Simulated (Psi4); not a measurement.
# CH6Si (methylsilane) at B3LYP/def2-TZVP

Aim: the vertical ionisation energy of CH6Si (methylsilane) at B3LYP/def2-TZVP, from 2 runs. 

Program for the calculation: Psi4 1.11.

2 further runs of the same task are left out: 1 that didn't finish, 1 set aside as unsound or not needed.

**Experimental background.**

NIST CCCBDB quotes, for the gas: dipole moment 0.74 D.

The results are compared with them further down.

## 1. The system as given

CH6Si: 8 atoms, total charge 0, spin state singlet. SMILES: `C[SiH3]`. The coordinates come from a PBE0-D4/def2-TZVP relaxation.

Bond lengths: C1–Si2 1.871 Å, C1–H3 1.092 Å, C1–H4 1.092 Å, C1–H5 1.092 Å, Si2–H6 1.488 Å, Si2–H7 1.488 Å, Si2–H8 1.488 Å. Some angles: C1–Si2–H6 110.7°, C1–Si2–H7 110.7°, C1–Si2–H8 110.7°, Si2–C1–H3 110.8°, Si2–C1–H4 110.8°, Si2–C1–H5 110.8°, H6–Si2–H7 108.2°, H6–Si2–H8 108.2°, H7–Si2–H8 108.2°, H3–C1–H4 108.1°.

## 2. The energy at B3LYP/def2-TZVP

File ch6si.xyz:

```xyz
8
CH6Si
C     -0.181500     0.239740    -0.940300
Si     0.162420    -0.214550     0.841500
H     -1.240470     0.112510    -1.175580
H      0.395470    -0.391420    -1.619800
H      0.086600     1.280720    -1.133860
H     -0.624960     0.646220     1.765390
H      1.605560    -0.040010     1.159870
H     -0.203110    -1.633210     1.102780
```

File job.py:

```python
import psi4

psi4.set_memory(2200000000)
psi4.set_num_threads(1)
psi4.core.set_output_file('psi4.out', False)

with open('ch6si.xyz') as f:
    atoms = ''.join(f.readlines()[2:])
molecule = psi4.geometry('0 1\n' + atoms + 'symmetry c1\nno_reorient\nno_com')

psi4.set_options({
    'basis': 'def2-TZVP',
    'puream': True,
    'e_convergence': 1e-09,
    'd_convergence': 1e-08,
    'scf_type': 'pk',
    'dft_radial_points': 99,
    'dft_spherical_points': 590,
})

energy_value = psi4.energy('b3lyp', molecule=molecule)
print('E =', round(energy_value, 9))
```

Command:

```bash
$ python job.py
```

psi4.out:

```text
[...]
  Running in c1 symmetry.
[...]
  Nuclear repulsion =   62.848655984179004
[...]
  Multiplicity = 1
[...]
  Nalpha       = 13
  Nbeta        = 13
[...]
    Number of basis functions: 104
[...]
   @RKS iter   1:  -330.96489157129258   -2.53808e-01   7.63180e-03 DIIS/ADIIS
[...]
   @RKS iter  10:  -331.26019818806037   -3.01270e-12   2.24054e-09 DIIS
[...]
    Orbital Energies [Eh]
    ---------------------
    Doubly Occupied:
       1A    -66.099593     2A    -10.160579     3A     -5.263153
       4A     -3.620959     5A     -3.620959     6A     -3.620421
       7A     -0.706224     8A     -0.520593     9A     -0.417146
      10A     -0.417145    11A     -0.336714    12A     -0.336713
      13A     -0.330772
[...]
  @RKS Final Energy:  -331.26019818806037
   => Energetics <=
    Nuclear Repulsion Energy =             62.8486559841790040
    One-Electron Energy =                -580.8252094330983937
    Two-Electron Energy =                 209.8024207401076069
    DFT Exchange-Correlation Energy =     -23.0860654792486031
    Empirical Dispersion Energy =           0.0000000000000000
    VV10 Nonlocal Energy =                  0.0000000000000000
    Total Energy =                       -331.2601981880603716
[...]
 Multipole Moments:
 ------------------------------------------------------------------------------------
     Multipole            Electronic (a.u.)      Nuclear  (a.u.)        Total (a.u.)
 ------------------------------------------------------------------------------------
 L = 1.  Multiply by 2.5417464519 to convert [e a0] to [Debye]
 Dipole X            :         -2.3335165            2.2751736           -0.0583430
 Dipole Y            :          3.0825774           -3.0055149            0.0770625
 Dipole Z            :        -12.0903514           11.7881116           -0.3022398
 Magnitude           :                                                    0.3173191
[...]
```

Standard output:

```text
E = -331.260198188
```

Wall time 16 s (1 thread of Intel Xeon 6975P-C (Granite Rapids), shared host); peak memory 1.1 GiB.

## 3. The doublet cation: energy and gradient at UB3LYP/def2-TZVP

File input.in:

```
memory 2200 MB

molecule {
  1 2
  C     -0.181500     0.239740    -0.940300
  Si     0.162420    -0.214550     0.841500
  H     -1.240470     0.112510    -1.175580
  H      0.395470    -0.391420    -1.619800
  H      0.086600     1.280720    -1.133860
  H     -0.624960     0.646220     1.765390
  H      1.605560    -0.040010     1.159870
  H     -0.203110    -1.633210     1.102780
  units angstrom
  symmetry c1
}

set reference uks
set puream true
set e_convergence 1e-09
set d_convergence 1e-08
set scf_type pk
set dft_radial_points 99
set dft_spherical_points 590
set maxiter 100

e, wfn = gradient("b3lyp/def2-TZVP", return_wfn=True)
oeprop(wfn, "LOWDIN_CHARGES", "WIBERG_LOWDIN_INDICES", "MAYER_INDICES", title="B3LYP")
print_variables()
```

Command:

```bash
$ psi4 -n 1 input.in input.out
```

input.out, cut to the lines that bear on the results:

```text
[...]
  Running in c1 symmetry.
[...]
  Nuclear repulsion =   62.848655984179004
[...]
  Multiplicity = 2
[...]
  Nalpha       = 13
  Nbeta        = 12
[...]
    Number of basis functions: 104
[...]
   @UKS iter   1:  -330.54998698801097    1.61096e-01   7.34829e-03 ADIIS/DIIS
[...]
   @UKS iter  21:  -330.83478545515993   -1.76783e-11   3.43115e-09 DIIS
[...]
   @S^2 Observed:                7.568842737E-01
[...]
  @UKS Final Energy:  -330.83478545515993
   => Energetics <=
    Nuclear Repulsion Energy =             62.8486559841790040
    One-Electron Energy =                -573.7169041436247880
    Two-Electron Energy =                 202.8581696671212171
    DFT Exchange-Correlation Energy =     -22.8247069628353394
    Empirical Dispersion Energy =           0.0000000000000000
    VV10 Nonlocal Energy =                  0.0000000000000000
    Total Energy =                       -330.8347854551599312
[...]
 Multipole Moments:
 ------------------------------------------------------------------------------------
     Multipole            Electronic (a.u.)      Nuclear  (a.u.)        Total (a.u.)
 ------------------------------------------------------------------------------------
 L = 1.  Multiply by 2.5417464519 to convert [e a0] to [Debye]
 Dipole X            :          0.0803250           -0.2712066           -0.1908816
 Dipole Y            :         -0.2927946            0.3582950            0.0655004
 Dipole Z            :          1.0584247           -1.4052898           -0.3468651
 Magnitude           :                                                    0.4012998
[...]
  -Total Gradient:
     Atom            X                  Y                   Z
    ------   -----------------  -----------------  -----------------
       1        0.039648700219    -0.009891948995     0.059285988373
       2       -0.034614063498     0.005398160906    -0.040611182288
       3       -0.000017652722     0.000301587323    -0.001044505270
       4       -0.008131267074     0.016479095936    -0.012847067784
       5       -0.003428729594    -0.008999723771    -0.020257749466
       6        0.004101673490    -0.016446713553     0.006633299197
       7        0.003394015786     0.002294911015    -0.005731214128
       8       -0.000952718504     0.010864397151     0.014572437647
[...]
```

It took 47 s on 1 thread of Intel Xeon 6975P-C (Granite Rapids), shared host; peak memory 1.1 GiB.

## 4. Summary of results

At B3LYP/def2-TZVP:

| quantity | value |
| --- | --- |
| singlet CH6Si: total energy | -331.26020 Eh |
| singlet CH6Si: dipole moment | 0.81 D |
| singlet CH6Si: HOMO energy | -9.00 eV |
| singlet CH6Si: LUMO energy | 0.42 eV |
| singlet CH6Si: HOMO–LUMO gap | 9.43 eV |
| doublet cation: total energy | -330.83479 Eh |
| doublet cation: HOMO energy (highest over α and β) | -15.51 eV |
| doublet cation: LUMO energy (lowest over α and β) | -14.12 eV |
| doublet cation: ⟨S²⟩ | 0.757 |
| doublet cation: largest force on an atom | 3.703 eV/Å |
| vertical ionisation energy (to the doublet cation) | 11.576 eV |

**Reading.** The vertical ionisation energy comes to 11.58 eV (1117 kJ/mol). The negative HOMO energy of the first species, 9.00 eV, lies 2.58 eV below that difference. At B3LYP/def2-TZVP: The measured dipole moment is 0.74 D (NIST CCCBDB); the computed value is 0.07 D (9 %) too high.
